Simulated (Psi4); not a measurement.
**C2H3F (SMILES C=CF): B3LYP/def2-TZVP**

Aim: the vertical ionisation energy of C2H3F at B3LYP/def2-TZVP, from 2 runs. 

The calculation is run with Psi4 1.11.

1 further run of the same task is left out (set aside as unsound or not needed).

**Measured values to compare with.**

From NIST CCCBDB, for the gas: dipole moment 1.43 D.

The results are compared with them further down.

### Step 1. The system as given

The species is C2H3F (6 atoms), meant as a singlet with charge 0. As SMILES, `C=CF`. The coordinates come from a PBE0-D4/def2-TZVP relaxation.

Bond lengths: C1–C2 1.316 Å, C2–F3 1.336 Å, C1–H4 1.082 Å, C1–H5 1.081 Å, C2–H6 1.084 Å. Angles: C1–C2–F3 122.3°, C1–C2–H6 125.7°, F3–C2–H6 112.0°, C2–C1–H4 121.6°, C2–C1–H5 119.2°, H4–C1–H5 119.2°.

### Step 2. Energy and forces at B3LYP/def2-TZVP

Input file c2h3f.dat:

```
memory 1600 mb

molecule {
  0 1
  C     -0.536200     0.076400    -0.442800
  C      0.490000    -0.016300     0.376600
  F      0.966200    -1.192400     0.795500
  H     -1.043900    -0.803300    -0.816600
  H     -0.880200     1.054100    -0.749700
  H      1.046100     0.817400     0.790700
  symmetry c1
}

set {
  basis def2-TZVP
  reference rks
  puream true
  e_convergence 1e-09
  d_convergence 1e-08
  scf_type pk
  dft_radial_points 99
  dft_spherical_points 590
}

energy_value, wavefunction = gradient("b3lyp", return_wfn=True)
oeprop(wavefunction, "QUADRUPOLE", "MULLIKEN_CHARGES", "MAYER_INDICES")
```

Run with:

```console
psi4 -i c2h3f.dat -o c2h3f.out -n 1
```

c2h3f.out:

```text
[...]
  Running in c1 symmetry.
[...]
  Nuclear repulsion =   67.793297819280994
[...]
  Multiplicity = 1
[...]
  Nalpha       = 12
  Nbeta        = 12
[...]
    Number of basis functions: 111
[...]
   @RKS iter   1:  -177.65490903632275   -2.68368e-01   6.48735e-03 ADIIS/DIIS
[...]
   @RKS iter  11:  -177.90564526654077   -5.00222e-12   2.46786e-09 DIIS
[...]
    Orbital Energies [Eh]
    ---------------------
    Doubly Occupied:
       1A    -24.696812     2A    -10.260749     3A    -10.176118
       4A     -1.234132     5A     -0.779134     6A     -0.616823
       7A     -0.539177     8A     -0.493356     9A     -0.472160
      10A     -0.418003    11A     -0.383311    12A     -0.276455
[...]
  @RKS Final Energy:  -177.90564526654077
   => Energetics <=
    Nuclear Repulsion Energy =             67.7932978192809941
    One-Electron Energy =                -377.6814809029511935
    Two-Electron Energy =                 150.1132921780144045
    DFT Exchange-Correlation Energy =     -18.1307543608849819
    Empirical Dispersion Energy =           0.0000000000000000
    VV10 Nonlocal Energy =                  0.0000000000000000
    Total Energy =                       -177.9056452665407733
[...]
  -Total Gradient:
     Atom            X                  Y                   Z
    ------   -----------------  -----------------  -----------------
       1        0.001911104383    -0.000464633306     0.001534714513
       2        0.000918159816    -0.007651364700     0.000973073336
       3       -0.003158354339     0.007320820587    -0.002757634827
       4       -0.000185796734    -0.000831263629    -0.000114800551
       5        0.000083939484     0.000865519163     0.000038284658
       6        0.000425341561     0.000771951357     0.000321514405
[...]
 Multipole Moments:
 ------------------------------------------------------------------------------------
     Multipole            Electronic (a.u.)      Nuclear  (a.u.)        Total (a.u.)
 ------------------------------------------------------------------------------------
 L = 1.  Multiply by 2.5417464519 to convert [e a0] to [Debye]
 Dipole X            :          2.2631447           -2.4216048           -0.1584600
 Dipole Y            :         -2.4868077            2.9732680            0.4864603
 Dipole Z            :          1.8847759           -2.0273148           -0.1425389
 Magnitude           :                                                    0.5311032
 L = 2.  Multiply by 1.3450342976 to convert [e a0^2] to [Debye ang]
 Quadrupole XX       :        -56.6482289           43.6583304          -12.9898985
 Quadrupole XY       :         25.8970163          -25.2042437            0.6927726
[...]
  Mulliken Charges: (a.u.)
   Center  Symbol    Alpha    Beta     Spin     Total
       1     C     3.13920  3.13920  0.00000 -0.27841
       2     C     2.93708  2.93708  0.00000  0.12584
       3     F     4.60124  4.60124  0.00000 -0.20248
       4     H     0.43564  0.43564  0.00000  0.12872
       5     H     0.43866  0.43866  0.00000  0.12268
       6     H     0.44818  0.44818  0.00000  0.10365
   Total alpha = 12.00000, Total beta = 12.00000, Total charge = -0.00000
  Mayer Bond Indices:
[...]
```

It took 61 s on 1 thread of Intel Xeon Platinum 8259CL at 2.50GHz (Skylake/Cascade Lake), shared host; peak memory 0.63 GiB.

### Step 3. The doublet cation, same level

Input file calc.inp:

```
memory 1.6 GB

molecule mol {
  1 2
  C
  C 1 r2
  F 2 r3 1 a3
  H 1 r4 2 a4 3 d4
  H 1 r5 4 a5 2 d5
  H 2 r6 1 a6 5 d6

  r2 = 1.316471
  r3 = 1.336209
  a3 = 122.33772
  r4 = 1.082293
  a4 = 121.56065
  d4 = 0.00027
  r5 = 1.080935
  a5 = 119.1985
  d5 = -179.996
  r6 = 1.084335
  a6 = 125.68503
  d6 = 0.00785
  symmetry c1
}

set reference uks
set puream true
set e_convergence 1e-09
set d_convergence 1e-08
set scf_type pk
set dft_radial_points 99
set dft_spherical_points 590
set maxiter 100

e_tot, wfn = gradient("b3lyp/def2-TZVP", return_wfn=True)
oeprop(wfn, "MAYER_INDICES", "DIPOLE", "QUADRUPOLE", title="B3LYP")
print_variables()
```

Run with:

```console
psi4 -n 1 calc.inp calc.out
```

calc.out, shortened:

```text
[...]
  Running in c1 symmetry.
[...]
  Nuclear repulsion =   67.793301165398759
[...]
  Multiplicity = 2
[...]
  Nalpha       = 12
  Nbeta        = 11
[...]
    Number of basis functions: 111
[...]
   @UKS iter   1:  -177.40761751859390   -2.10765e-02   4.38242e-03 ADIIS/DIIS
[...]
   @UKS iter  12:  -177.52165287243184   -3.12639e-11   6.55709e-09 DIIS
[...]
   @S^2 Observed:                7.523739045E-01
[...]
  @UKS Final Energy:  -177.52165287243184
   => Energetics <=
    Nuclear Repulsion Energy =             67.7933011653987592
    One-Electron Energy =                -370.1988728512849320
    Two-Electron Energy =                 142.7453358557691558
    DFT Exchange-Correlation Energy =     -17.8614170423148124
    Empirical Dispersion Energy =           0.0000000000000000
    VV10 Nonlocal Energy =                  0.0000000000000000
    Total Energy =                       -177.5216528724318437
[...]
  -Total Gradient:
     Atom            X                  Y                   Z
    ------   -----------------  -----------------  -----------------
       1       -0.000001216202     0.009077975414     0.082892375541
       2        0.000015735317     0.031335869299    -0.119519446069
       3       -0.000005126204    -0.038685717074     0.033921382580
       4       -0.000001665462     0.002660339130     0.002537914193
       5       -0.000001629592    -0.002834673433     0.002236016935
       6       -0.000006087141    -0.001543221158    -0.002076617680
[...]
 Multipole Moments:
 ------------------------------------------------------------------------------------
     Multipole            Electronic (a.u.)      Nuclear  (a.u.)        Total (a.u.)
 ------------------------------------------------------------------------------------
 L = 1.  Multiply by 2.5417464519 to convert [e a0] to [Debye]
 Dipole X            :          0.0001664           -0.0002186           -0.0000522
 Dipole Y            :         -1.6330494            2.7445386            1.1114892
 Dipole Z            :          2.2148369           -3.3588691           -1.1440322
 Magnitude           :                                                    1.5950605
 L = 2.  Multiply by 1.3450342976 to convert [e a0^2] to [Debye ang]
 Quadrupole XX       :        -11.2087329            0.0000001          -11.2087328
 Quadrupole XY       :          0.0009171           -0.0011134           -0.0001963
[...]
```

Run time: 83 s. Hardware: 1 thread of Intel Xeon Platinum 8259CL at 2.50GHz (Skylake/Cascade Lake), shared host; peak memory 0.62 GiB.

### Step 4. What came out

At B3LYP/def2-TZVP:

| quantity | value |
| --- | --- |
| singlet C2H3F: total energy | -177.90565 Eh |
| singlet C2H3F: dipole moment | 1.35 D |
| singlet C2H3F: HOMO energy | -7.52 eV |
| singlet C2H3F: LUMO energy | -0.01 eV |
| singlet C2H3F: HOMO–LUMO gap | 7.51 eV |
| singlet C2H3F: largest force on an atom | 0.434 eV/Å |
| doublet cation: total energy | -177.52165 Eh |
| doublet cation: HOMO energy (highest over α and β) | -16.92 eV |
| doublet cation: LUMO energy (lowest over α and β) | -13.40 eV |
| doublet cation: ⟨S²⟩ | 0.752 |
| doublet cation: largest force on an atom | 6.354 eV/Å |
| vertical ionisation energy (to the doublet cation) | 10.449 eV |

**Reading.** Removing an electron at fixed nuclei costs 10.45 eV (1008 kJ/mol). The largest force (singlet C2H3F) is 0.43 eV/Å: the shape isn't a stationary point for this species at this level. The negative HOMO energy of the first species, 7.52 eV, lies 2.93 eV below that difference. At B3LYP/def2-TZVP: The measured dipole moment is 1.43 D (NIST CCCBDB); the computed value is 0.08 D (6 %) too low.
